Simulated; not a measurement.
# Si2 (singlet): wave-function methods side by side at distance Si1–Si2 = 6.323 Å, cc-pVDZ

Aim: climb from Hartree-Fock through coupled cluster and multireference methods for Si2 (singlet) at one geometry and basis, and see what each rung misses.

Method: cc-pVDZ, core rule «outside noble gas», up to 10 orbitals frozen; program: unnamed code, Gaussian basis.

The runs, in order: UHF; CCSD(T) on RHF; CCSD(T) on UHF; BCCD(T) on RHF; CISD; CCSDT(Q) on RHF; CCSDT(Q) on UHF; CCSDTQ on RHF; CASSCF and MRCISD+Q, 2 electrons in 2 orbitals; CASSCF and NEVPT2, 2 electrons in 2 orbitals; CASSCF and MRCISD+Q, 8 electrons in 8 orbitals; CASSCF and NEVPT2, 8 electrons in 8 orbitals.

25 further runs of the same task are left out: 1 for a known fault of the program, 16 that didn't finish, 8 set aside as unsound or not needed.

### Step 1. The geometry

The geometry derives from a PBE0/def2-TZVP stationary point (not a proven minimum). One bond is set to the value named and the two fragments are kept rigid.

2 atoms, charge 0, spin multiplicity 1.

Atoms are counted from 1 here; the program's logs count them from 0.

No contacts short enough for the rule that draws bonds.

In the tables R marks a restricted determinant and U an unrestricted one; 'pair' is the active space of 2 electrons in 2 orbitals; 'valence' is the active space of 8 electrons in 8 orbitals; energies count from the table's Hartree-Fock row.

### Step 2. UHF

in.yaml

```yaml
crystal:
  periodic: [false, false, false]
  atoms:
    - {symbol: Si, position_ang: [0.000000, 0.000000, 0.000000]}
    - {symbol: Si, position_ang: [0.000000, 0.000000, 6.323000]}
basis:
  gaussian: {orbitals: cc-pVDZ}
magnetization: {spin_polarized: true, initial_magnetization: 0}
hamiltonian: {xc: hf}
output: {orbitals: {seedname: orbitals}}
```

On the command line:

```console
dft run in.yaml --threads 1 --pin off --events-out ev --progress --plain --max-ram 2393MiB
```

The program printed:

```text
Functional definition: HF
  name "HF"
  cite "Fock, Z. Phys. 61, 126 (1930) doi:10.1007/BF01340294"
  parent pbe
  exchange = exact_x
  correlation = 0
370 factors; integrals over basis functions are off by at most 1.7e-4 eV
mean field evaluation 1: about -15712.3218 eV, gradient 1.4e0 eV
mean field evaluation 2: about -15712.3221 eV, gradient 1.4e0 eV
mean field evaluation 4: about -15712.3510 eV, gradient 9.4e-2 eV
mean field evaluation 8: about -15712.3514 eV, gradient 1.7e-5 eV
mean field evaluation 16: about -15716.0751 eV, gradient 7.3e0 eV
mean field evaluation 32: about -15720.0268 eV, gradient 2.2e-3 eV
mean field evaluation 64: about -15719.3100 eV, gradient 6.0e-1 eV
mean field evaluation 96: about -15719.4766 eV, gradient 5.7e0 eV
mean field evaluation 128: about -15720.0263 eV, gradient 1.6e-3 eV
mean field evaluation 160: about -15720.0245 eV, gradient 5.7e-3 eV
mean field evaluation 192: about -15720.0189 eV, gradient 2.8e-2 eV
mean field evaluation 224: about -15719.9378 eV, gradient 2.3e0 eV
mean field evaluation 256: about -15720.0136 eV, gradient 5.5e-1 eV
mean field evaluation 288: about -15719.3090 eV, gradient 2.0e-1 eV
mean field evaluation 320: about -15719.2945 eV, gradient 6.3e-1 eV
mean field evaluation 352: about -15715.6877 eV, gradient 6.2e0 eV
mean field evaluation 384: about -15716.2131 eV, gradient 2.6e0 eV
mean field evaluation 416: about -15712.3514 eV, gradient 2.0e-2 eV
mean field -15720.02682026 eV, -577.7003302278 hartree, gradient 5.6e-6 eV, S^2 2.021877; 8 other end points of the search recorded, 0 dependent functions left out
reference -15720.02682026 eV, -577.7003302278 hartree; 14, 14 occupied and 22, 22 virtual orbitals, 370 factors
Total energy: -15720.02682026 eV, -577.7003302278 hartree
```

Wall time 2.4 s (1 thread of Arm Neoverse V1, shared host).

From the report: ⟨S²⟩ of the determinant 2.022 (pure singlet: 0.00). The determinant is far from a pure spin state, so its energy mixes those of several spin states (harmless only where they are near-degenerate, as at dissociation).

The unrestricted solution breaks the spin symmetry, so the restricted determinant is unstable here.

### Step 3. CCSD(T) on RHF

in.yaml

```yaml
crystal:
  periodic: [false, false, false]
  atoms:
    - {symbol: Si, position_ang: [0.000000, 0.000000, 0.000000]}
    - {symbol: Si, position_ang: [0.000000, 0.000000, 6.323000]}
basis:
  gaussian: {orbitals: cc-pVDZ}
magnetization: {spin_polarized: false}
correlation: {method: ccsd_t, electrons: outside_noble_gas}
```

Same command.

The program printed, shortened:

```text
Functional definition: HF
  name "HF"
  cite "Fock, Z. Phys. 61, 126 (1930) doi:10.1007/BF01340294"
  parent pbe
[...]
370 factors; integrals over basis functions are off by at most 1.7e-4 eV
[...]
mean field -15716.60529576 eV, -577.5745915214 hartree, gradient 1.6e-10 eV, S^2 0.000000; 23 other end points of the search recorded, 0 dependent functions left out; unrestricted orbitals would lower it
determinant -15716.60529576 eV, -577.5745915214 hartree, with singles and doubles -15721.25233143 eV, -577.7453669326 hartree
determinant -15716.60150381 eV, -577.5744521700 hartree, with singles and doubles -15721.24659929 eV, -577.7451562801 hartree
determinant -15716.57995273 eV, -577.5736601823 hartree, with singles and doubles -15721.22680950 eV, -577.7444290190 hartree
determinant -15716.57089574 eV, -577.5733273440 hartree, with singles and doubles -15721.22265499 eV, -577.7442763436 hartree
[...]
determinant -15716.57089574 eV, -577.5733273440 hartree, with singles and doubles -15721.25286206 eV, -577.7453864328 hartree
determinant -15716.54902888 eV, -577.5725237518 hartree, with singles and doubles -15721.24563524 eV, -577.7451208519 hartree
[...]
unrestricted determinant -15720.02681168 eV, -577.7003299124 hartree, S^2 2.0219
10 core orbitals not correlated: weight in the atoms' cores, before any rotation towards them, 1.000 or more for the frozen orbitals, at most 0.000 for the correlated occupied ones
reference -15716.60529576 eV, -577.5745915214 hartree; 4, 4 occupied and 22, 22 virtual orbitals, 370 factors
second order -2.98768604 eV of doubles, -0.00000000 eV of singles
cycle   1  -4.66075443 eV  change   -2.6e-6 eV  update   6.0e-6
[...]
cycle   4  -4.66077703 eV  change   -3.3e-6 eV  update   2.1e-6
perturbative correction -0.15196412 eV, -0.0055845784 hartree
WARN: in the space of 8 natural orbitals, full CI finds another state of this spin 2.255 eV below this run's state, or below the method's energy where it doesn't find this run's state
Total energy: -15721.41803691 eV, -577.7514564966 hartree
```

Wall time 6 s (1 thread of Arm Neoverse V1, shared host).

From the report: correlation -4.8127 eV; T1 0.012; largest double amplitude 0.35. The report marks this result as in doubt.

### Step 4. CCSD(T) on UHF

Edit in.yaml of step 3 so:

```diff
@@ -7,3 +7,3 @@
   gaussian: {orbitals: cc-pVDZ}
-magnetization: {spin_polarized: false}
+magnetization: {spin_polarized: true, initial_magnetization: 0}
 correlation: {method: ccsd_t, electrons: outside_noble_gas}
```

Same command.

The program printed, shortened:

```text
Functional definition: HF
  name "HF"
  cite "Fock, Z. Phys. 61, 126 (1930) doi:10.1007/BF01340294"
  parent pbe
[...]
370 factors; integrals over basis functions are off by at most 1.7e-4 eV
[...]
mean field -15720.02682026 eV, -577.7003302278 hartree, gradient 1.4e-10 eV, S^2 2.021877; 44 other end points of the search recorded, 0 dependent functions left out
determinant -15720.02682026 eV, -577.7003302278 hartree, with singles and doubles -15723.51071939 eV, -577.8283611591 hartree
determinant -15720.02617992 eV, -577.7003066955 hartree, with singles and doubles -15723.51025103 eV, -577.8283439474 hartree
determinant -15720.02198670 eV, -577.7001525975 hartree, with singles and doubles -15723.50677531 eV, -577.8282162170 hartree
determinant -15720.01995290 eV, -577.7000778570 hartree, with singles and doubles -15723.50500482 eV, -577.8281511527 hartree
[...]
determinant -15720.01995290 eV, -577.7000778570 hartree, with singles and doubles -15723.50555013 eV, -577.8281711924 hartree
determinant -15720.01413689 eV, -577.6998641224 hartree, with singles and doubles -15723.50014661 eV, -577.8279726168 hartree
determinant -15716.54902888 eV, -577.5725237517 hartree, with singles and doubles -15721.21697731 eV, -577.7440676924 hartree
determinant -15712.35136186 eV, -577.4182623340 hartree, with singles and doubles -15720.16349055 eV, -577.7053527681 hartree
10 core orbitals not correlated: weight in the atoms' cores, before any rotation towards them, 1.000 or more for the frozen orbitals, at most 0.000 for the correlated occupied ones
reference -15720.02682026 eV, -577.7003302278 hartree; 4, 4 occupied and 22, 22 virtual orbitals, 370 factors
second order -2.44682117 eV of doubles, -0.00000000 eV of singles
cycle   1  -3.48451383 eV  change    1.1e-6 eV  update   2.0e-6
perturbative correction -0.05438668 eV, -0.0019986738 hartree
Total energy: -15723.56572078 eV, -577.8303824230 hartree
```

Wall time 13 s (1 thread of Arm Neoverse V1, shared host).

From the report: ⟨S²⟩ of the determinant 2.022 (pure singlet: 0.00); correlation -3.5389 eV; T1 0.010; largest double amplitude 0.11. The determinant is far from a pure spin state, so its energy mixes those of several spin states (harmless only where they are near-degenerate, as at dissociation).

### Step 5. BCCD(T) on RHF

in.yaml

```yaml
crystal:
  periodic: [false, false, false]
  atoms:
    - {symbol: Si, position_ang: [0.000000, 0.000000, 0.000000]}
    - {symbol: Si, position_ang: [0.000000, 0.000000, 6.323000]}
basis:
  gaussian: {orbitals: cc-pVDZ}
magnetization: {spin_polarized: false}
correlation: {method: bccd_t, electrons: outside_noble_gas}
```

Launched as before.

The program printed, shortened:

```text
Functional definition: HF
  name "HF"
  cite "Fock, Z. Phys. 61, 126 (1930) doi:10.1007/BF01340294"
  parent pbe
[...]
370 factors; integrals over basis functions are off by at most 1.7e-4 eV
[...]
mean field -15716.60529576 eV, -577.5745915214 hartree, gradient 1.6e-10 eV, S^2 0.000000; 23 other end points of the search recorded, 0 dependent functions left out; unrestricted orbitals would lower it
determinant -15716.60529576 eV, -577.5745915214 hartree, with singles and doubles -15721.25233143 eV, -577.7453669326 hartree
determinant -15716.60150381 eV, -577.5744521700 hartree, with singles and doubles -15721.24659929 eV, -577.7451562801 hartree
determinant -15716.57995273 eV, -577.5736601823 hartree, with singles and doubles -15721.22680950 eV, -577.7444290190 hartree
determinant -15716.57089574 eV, -577.5733273440 hartree, with singles and doubles -15721.22265499 eV, -577.7442763436 hartree
[...]
determinant -15716.57089574 eV, -577.5733273440 hartree, with singles and doubles -15721.25286206 eV, -577.7453864328 hartree
determinant -15716.54902888 eV, -577.5725237518 hartree, with singles and doubles -15721.24563524 eV, -577.7451208519 hartree
[...]
unrestricted determinant -15720.02681168 eV, -577.7003299124 hartree, S^2 2.0219
10 core orbitals not correlated: weight in the atoms' cores, before any rotation towards them, 1.000 or more for the frozen orbitals, at most 0.000 for the correlated occupied ones
reference -15716.60529576 eV, -577.5745915214 hartree; 4, 4 occupied and 22, 22 virtual orbitals, 370 factors
second order -2.98768604 eV of doubles, -0.00000000 eV of singles
cycle   1  -4.65850318 eV  change    2.2e-3 eV  update   2.9e-3
[...]
cycle   9  -4.65667055 eV  change   -5.0e-6 eV  update   9.2e-6
perturbative correction -0.15273509 eV, -0.0056129111 hartree
WARN: in the space of 8 natural orbitals, full CI finds another state of this spin 2.255 eV below this run's state, or below the method's energy where it doesn't find this run's state
Total energy: -15721.41470140 eV, -577.7513339188 hartree
```

Wall time 6 s (1 thread of Arm Neoverse V1, shared host).

From the report: correlation -4.8094 eV; largest double amplitude 0.35. The report marks this result as in doubt.

### Step 6. CISD

Edit in.yaml of step 5 so:

```diff
@@ -7,3 +7,2 @@
   gaussian: {orbitals: cc-pVDZ}
-magnetization: {spin_polarized: false}
-correlation: {method: bccd_t, electrons: outside_noble_gas}
+correlation: {active_space: {ras: {orbitals: [4, 0, 22], electrons: 8, max_holes: 2, max_particles: 2}, fixed_orbitals: true}}
```

The command is unchanged.

The program printed, shortened:

```text
Functional definition: HF
  name "HF"
  cite "Fock, Z. Phys. 61, 126 (1930) doi:10.1007/BF01340294"
  parent pbe
[...]
370 factors; integrals over basis functions are off by at most 1.7e-4 eV
[...]
mean field -15716.60529576 eV, -577.5745915214 hartree, gradient 1.6e-10 eV, S^2 0.000000; 23 other end points of the search recorded, 0 dependent functions left out
reference -15716.60529576 eV, -577.5745915214 hartree; 14, 14 occupied and 22, 22 virtual orbitals, 370 factors
state -15720.53398842 eV, -577.7189683139 hartree
Total energy: -15720.53398842 eV, -577.7189683139 hartree
```

Wall time 1.6 s (1 thread of Arm Neoverse V1, shared host).

From the report: 2,923 determinants.

### Step 7. CCSDT(Q) on RHF

in.yaml

```yaml
crystal:
  periodic: [false, false, false]
  atoms:
    - {symbol: Si, position_ang: [0.000000, 0.000000, 0.000000]}
    - {symbol: Si, position_ang: [0.000000, 0.000000, 6.323000]}
basis:
  gaussian: {orbitals: cc-pVDZ}
magnetization: {spin_polarized: false}
correlation: {method: ccsdt_q, electrons: outside_noble_gas}
```

Launched as before.

The program printed:

```text
Functional definition: HF
  name "HF"
  cite "Fock, Z. Phys. 61, 126 (1930) doi:10.1007/BF01340294"
  parent pbe
  exchange = exact_x
  correlation = 0
616 factors; integrals over basis functions are off by at most 1.7e-7 eV
mean field evaluation 1: about -15712.3222 eV, gradient 1.9e0 eV
mean field evaluation 2: about -15712.3220 eV, gradient 1.9e0 eV
mean field evaluation 4: about -15712.3512 eV, gradient 1.3e-1 eV
mean field evaluation 8: about -15712.3513 eV, gradient 8.9e-3 eV
mean field evaluation 16: about -15714.1558 eV, gradient 6.1e0 eV
mean field evaluation 32: about -15712.3511 eV, gradient 1.3e-1 eV
mean field evaluation 64: about -15716.5704 eV, gradient 2.4e-1 eV
mean field evaluation 96: about -15716.5501 eV, gradient 4.4e-4 eV
mean field evaluation 128: about -15716.6053 eV, gradient 1.6e-2 eV
mean field evaluation 160: about -15716.5569 eV, gradient 1.6e-1 eV
mean field evaluation 192: about -15716.5589 eV, gradient 1.2e-1 eV
mean field evaluation 224: about -15716.6048 eV, gradient 6.3e-2 eV
mean field evaluation 256: about -15716.6053 eV, gradient 1.2e-2 eV
mean field evaluation 288: about -15716.6068 eV, gradient 7.5e-4 eV
mean field evaluation 320: about -15712.0420 eV, gradient 1.4e-2 eV
mean field evaluation 352: about -15716.6067 eV, gradient 8.2e-2 eV
mean field evaluation 384: about -15716.5800 eV, gradient 4.9e-4 eV
mean field evaluation 416: about -15716.5491 eV, gradient 3.6e-2 eV
mean field evaluation 448: about -15712.0413 eV, gradient 3.7e-1 eV
mean field evaluation 480: about -15711.9940 eV, gradient 3.1e-3 eV
mean field evaluation 512: about -15716.5491 eV, gradient 5.0e-4 eV
mean field -15716.60530249 eV, -577.5745917689 hartree, gradient 1.3e-10 eV, S^2 0.000000; 24 other end points of the search recorded, 0 dependent functions left out; unrestricted orbitals would lower it
[... 1 line left out ...]
determinant -15716.60530249 eV, -577.5745917689 hartree, with singles and doubles -15721.25240698 eV, -577.7453697089 hartree
determinant -15716.60151374 eV, -577.5744525347 hartree, with singles and doubles -15721.24669623 eV, -577.7451598428 hartree
determinant -15716.57995177 eV, -577.5736601470 hartree, with singles and doubles -15721.22684853 eV, -577.7444304534 hartree
determinant -15716.57089514 eV, -577.5733273221 hartree, with singles and doubles -15721.22269261 eV, -577.7442777261 hartree
determinant -15716.54908361 eV, -577.5725257632 hartree, with singles and doubles -15721.21419841 eV, -577.7439655699 hartree
determinant -15712.35132886 eV, -577.4182611215 hartree, with singles and doubles -15720.16349744 eV, -577.7053530215 hartree
determinant -15716.60530249 eV, -577.5745917689 hartree, with singles and doubles -15721.26609176 eV, -577.7458726152 hartree
determinant -15716.60151374 eV, -577.5744525347 hartree, with singles and doubles -15721.26456824 eV, -577.7458166271 hartree
determinant -15716.57995177 eV, -577.5736601470 hartree, with singles and doubles -15721.25625241 eV, -577.7455110257 hartree
determinant -15716.57089514 eV, -577.5733273221 hartree, with singles and doubles -15721.25289623 eV, -577.7453876883 hartree
determinant -15716.54908361 eV, -577.5725257632 hartree, with singles and doubles -15721.24569778 eV, -577.7451231502 hartree
[... 13 lines left out ...]
unrestricted determinant -15720.02682458 eV, -577.7003303864 hartree, S^2 2.0219
10 core orbitals not correlated: weight in the atoms' cores, before any rotation towards them, 1.000 or more for the frozen orbitals, at most 0.000 for the correlated occupied ones
[... 1 line left out ...]
second order -2.98772564 eV of doubles, -0.00000000 eV of singles
[... 324 lines left out ...]
the amplitudes didn't converge, or were refused; trying again from the screening CCSD amplitudes
[... 338 lines left out ...]
Error: not converged in 300 cycles: update norm 6.071e-3, energy change -1.042e-3 eV, smallest ratio of the change in the update to the step in singles and doubles: 5.2e-4
```

Run time: 28 s. Hardware: 1 thread of Arm Neoverse V1, shared host.

The run did not converge; it gives no energy for the table.

### Step 8. CCSDT(Q) on UHF

Edit in.yaml of step 7 so:

```diff
@@ -7,3 +7,3 @@
   gaussian: {orbitals: cc-pVDZ}
-magnetization: {spin_polarized: false}
+magnetization: {spin_polarized: true, initial_magnetization: 0}
 correlation: {method: ccsdt_q, electrons: outside_noble_gas}
```

Launched as before.

The program printed, shortened:

```text
Functional definition: HF
  name "HF"
  cite "Fock, Z. Phys. 61, 126 (1930) doi:10.1007/BF01340294"
  parent pbe
[...]
616 factors; integrals over basis functions are off by at most 1.7e-7 eV
[...]
mean field -15720.02682746 eV, -577.7003304923 hartree, gradient 1.5e-10 eV, S^2 2.021877; 43 other end points of the search recorded, 0 dependent functions left out
determinant -15720.02682746 eV, -577.7003304923 hartree, with singles and doubles -15723.51074119 eV, -577.8283619603 hartree
determinant -15720.02618728 eV, -577.7003069660 hartree, with singles and doubles -15723.51027215 eV, -577.8283447235 hartree
determinant -15720.02199479 eV, -577.7001528951 hartree, with singles and doubles -15723.50679726 eV, -577.8282170234 hartree
determinant -15720.01996101 eV, -577.7000781550 hartree, with singles and doubles -15723.50502681 eV, -577.8281519607 hartree
[...]
determinant -15720.01414325 eV, -577.6998643560 hartree, with singles and doubles -15723.50016642 eV, -577.8279733447 hartree
determinant -15716.54908361 eV, -577.5725257631 hartree, with singles and doubles -15721.21706768 eV, -577.7440710135 hartree
determinant -15712.35132886 eV, -577.4182611215 hartree, with singles and doubles -15720.16349627 eV, -577.7053529783 hartree
10 core orbitals not correlated: weight in the atoms' cores, before any rotation towards them, 1.000 or more for the frozen orbitals, at most 0.000 for the correlated occupied ones
reference -15720.02682746 eV, -577.7003304923 hartree; 4, 4 occupied and 22, 22 virtual orbitals, 616 factors
second order -2.44683562 eV of doubles, -0.00000000 eV of singles
cycle   1  -3.15127445 eV  change   -7.0e-1 eV  update   8.1e-2
[...]
cycle  29  -3.56061915 eV  change   -2.4e-9 eV  update   7.5e-7
perturbative correction -0.00196084 eV, -0.0000720594 hartree
Total energy: -15723.58940745 eV, -577.8312528920 hartree
```

It took 38 s on 1 thread of Arm Neoverse V1, shared host.

From the report: ⟨S²⟩ of the determinant 2.022 (pure singlet: 0.00); correlation -3.5626 eV; T1 0.009; largest double amplitude 0.11. The determinant is far from a pure spin state, so its energy mixes those of several spin states (harmless only where they are near-degenerate, as at dissociation).

[end of part 1 of 2]
